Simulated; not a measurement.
The molecule Li2, closed-shell singlet (the spin of the measured ground state).

Constants: fifth-degree fit in 1/R to seven points, most abundant isotopes. Runs in def2 and cc sets follow the lowest solution found near the PBE0 minimum. The singlet is held restricted.

Correlated levels freeze the inner cores; with def2 sets outer-core shells near the valence are correlated too. CBS: X⁻³ extrapolation of the correlation energy, Hartree–Fock from the larger set.

The values were computed with an electronic-structure code (Gaussian basis) for Hartree–Fock, density functionals and correlated methods. Each number belongs to the level named beside it.

Problem. What bond length and harmonic frequency does CAM-B3LYP/def2-TZVPP give, and what D_e (from each atom's lowest state at the same level)?

Solution. r_e = 2.686 Å, ω_e = 355 cm⁻¹, D_e = 0.90 eV.

Problem. What bond length and harmonic frequency does B2PLYP/def2-TZVPP give, and what D_e (from each atom's lowest state at the same level)?

Solution. r_e = 2.719 Å, ω_e = 340 cm⁻¹, D_e = 0.87 eV.

Problem. What bond length and harmonic frequency does CCSD(T)/CBS(aug-cc-pVQZ, aug-cc-pV5Z) give, and what D_e (from each atom's lowest state at the same level)?

Solution. r_e = 2.698 Å, ω_e = 347 cm⁻¹, D_e = 1.04 eV.

Measured for the ground state: r_e 2.6729 Å [Huber and Herzberg (1979), NIST Chemistry WebBook]. ω_e 351.41 cm-1, ω_e x_e 2.5832 cm-1, B_e 0.67253 cm-1, α_e 0.0070461 cm-1 [Irikura, J. Phys. Chem. Ref. Data 36, 389 (2007)]. D_0 1.035 eV [from 0 K enthalpies of formation in NIST CCCBDB].

Doubts at one or more of the structures used: a restricted determinant that unrestricted orbitals would lower (CCSD(T)/CBS(aug-cc-pVQZ, aug-cc-pV5Z)).

The program is a quantum-chemistry and plane-wave code.
